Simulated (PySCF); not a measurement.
# 1,3-difluoropropane (C3H6F2): geometry, NMR shifts, spin-spin couplings, electronic excitations and core binding energies

What NMR shifts, spin-spin couplings, electronic excitations and core binding energies should 1,3-difluoropropane (C3H6F2) (`FCCCF`) show?

Computed with PySCF 2.14.0, with density-fitted response routines of our own, on a single molecule in the gas phase. Atoms count from 0, in the outputs and in this text.

**1. The starting structure**

11 atoms, charge 0, multiplicity 1; geometry from: MMFF94s. The atoms were then displaced at random by about 0.03 Å, so the start is not that level's minimum.

Bonds of the start (Å): F0–C1 1.33, C1–C2 1.54, C2–C3 1.38, C3–F4 1.43, C1–H5 1.07, C1–H6 1.13, C2–H7 1.07, C2–H8 1.17, C3–H9 1.19, C3–H10 1.04.

**2. Relaxing the molecule at PBE0-D3(BJ)/def2-SVP**

The job: settings as JSON, then the geometry in Å.

```
{"job": {"xc": "PBE0", "basis": "def2-SVP", "d3": "d3bj", "grid": 1, "shake": 0.03, "kind": "geom"}, "charge": 0, "multiplicity": 1}
F      1.616260     0.373090    -1.109140
C      1.149740    -0.465280    -0.186010
C     -0.021240     0.142470     0.609480
C     -1.092050     0.363670    -0.234180
F     -1.671030    -0.878150    -0.646490
H      0.854610    -1.358030    -0.695020
H      2.061860    -0.670210     0.453980
H     -0.156290    -0.505700     1.450710
H      0.352800     1.129100     1.104710
H     -1.991740     0.844730     0.375570
H     -1.004860     0.938810    -1.092700
```

Started as:

```console
$ OMP_NUM_THREADS=1 python probes_run.py task.json out
```

The driver reads the jobs from task.json and runs them one after another.

**Question.** This job is followed by: GIAO PBE0/pcSseg-1 NMR shielding, non-relativistic, gas phase; B3LYP/pcJ-1 indirect spin-spin coupling, non-relativistic, gas phase; TDDFT CAM-B3LYP/def2-SVPD, vertical, gas phase, core orbitals frozen in the response; GIAO KT3/pcSseg-2 NMR shielding, non-relativistic, gas phase; delta-SCF UKS SCAN, pcX-2 on the ionised atom, pcseg-1 elsewhere, spin-free X2C. Predict these results of the whole session: point group; rotational constants (main isotopes); 13C shifts against TMS (PBE0/pcSseg-1, means over atoms taken as alike); 1H shifts against TMS (PBE0/pcSseg-1, means over atoms taken as alike); 19F shifts against CFCl3 (PBE0/pcSseg-1, means over atoms taken as alike); surface potential, 1st and 99th percentile; largest coupling of the table (B3LYP/pcJ-1); lowest singlet (CAM-B3LYP/def2-SVPD); brightest single state of those computed; lowest triplet; vertical ionisation energy (ΔSCF); C1s binding energies, SCAN/pcX-2; F1s binding energies, SCAN/pcX-2; range of the shift of F0.

**Answer**, as computed:

| quantity | value |
| --- | --- |
| point group | C2 |
| rotational constants (main isotopes) | 9.13, 3.02, 2.81 GHz |
| 13C shifts against TMS (PBE0/pcSseg-1, means over atoms taken as alike) | 78.3, 34.5 ppm |
| 1H shifts against TMS (PBE0/pcSseg-1, means over atoms taken as alike) | 4.61, 1.63 ppm |
| 19F shifts against CFCl3 (PBE0/pcSseg-1, means over atoms taken as alike) | -250.2 ppm |
| surface potential, 1st and 99th percentile | -1.06 V and 0.99 V |
| largest coupling of the table (B3LYP/pcJ-1) | 1J(F,C) F0–C1, -233.1 Hz |
| lowest singlet (CAM-B3LYP/def2-SVPD) | 9.04 eV (137 nm), f = 0.001 |
| brightest single state of those computed | state 10, 10.40 eV, f = 0.081 |
| lowest triplet | 8.78 eV |
| vertical ionisation energy (ΔSCF) | 12.00 eV |
| C1s binding energies, SCAN/pcX-2 | C1 293.26, C2 291.35 eV |
| F1s binding energies, SCAN/pcX-2 | F0 692.56 eV |
| range of the shift of F0 | -263.0 to -250.2 ppm |

In words: The most deshielded carbon is C1, C3 (mean) (sp3 CH2 bonded to F), at 78.3 ppm: pulled downfield by the heteroatom. The most deshielded hydrogen is H5, H6, H9, H10 (mean) (hydrogen on an sp3 CH2 bonded to F), at 4.61 ppm: its carbon carries F, hence the downfield position. At PBE0/pcSseg-1: The widest tensor belongs to C1, C3: span 99 ppm, with a paramagnetic part of -136 ppm. Couplings across rotatable bonds belong to this one conformer; where others are populated, the observed values are averages, and the simulated multiplets take (2 J gauche + J anti)/3 across rotating chain bonds. Density functionals describe couplings to fluorine poorly, F–F couplings above all, so those rows are rough. The first singlet state (HOMO→LUMO 0.83) lies at 9.04 eV and is weak; of the 10 states computed, the strongest absorption comes from state 10 at 10.40 eV (the last computed, so partners may be missing). The lowest triplet lies 0.26 eV below the lowest singlet (triplets in Tamm-Dancoff, singlets in full TDDFT). The orbital energy would give 10.94 eV for ionisation, ΔSCF gives 12.00 eV. The dipole moment, 2.24 D, compares with 2.08 D measured (one conformer here). The C1s levels kept as sound span 1.91 eV, from C2 (sp3 CH2) up to C1 (sp3 CH2 bonded to F). Across the 2 runs the shift of F0 (with its like atoms) moves most, between -263.0 (KT3/pcSseg-2) and -250.2 ppm (PBE0/pcSseg-1).

**Sources of the measured values.**

NIST CCCBDB Release 22 (SRD 101), experimental dipoles reports, for the gas: dipole moment 2.082 D.

Time and hardware: 6 timed runs behind this (inputs of 11 atoms) needed 7.6 to 92 s of wall time each (median 20 s), on one thread of Intel Xeon 6975P-C. Among them: PBE0/pcSseg-1 NMR shielding, 7.6 s; B3LYP/pcJ-1 indirect spin-spin coupling, 15 s; PBE0-D3(BJ)/def2-SVP geometry optimisation, 21 s; KT3/pcSseg-2 NMR shielding, 30 s; TDDFT CAM-B3LYP/def2-SVPD, 92 s. This isn't a like-for-like benchmark. The hosts were shared with other jobs.
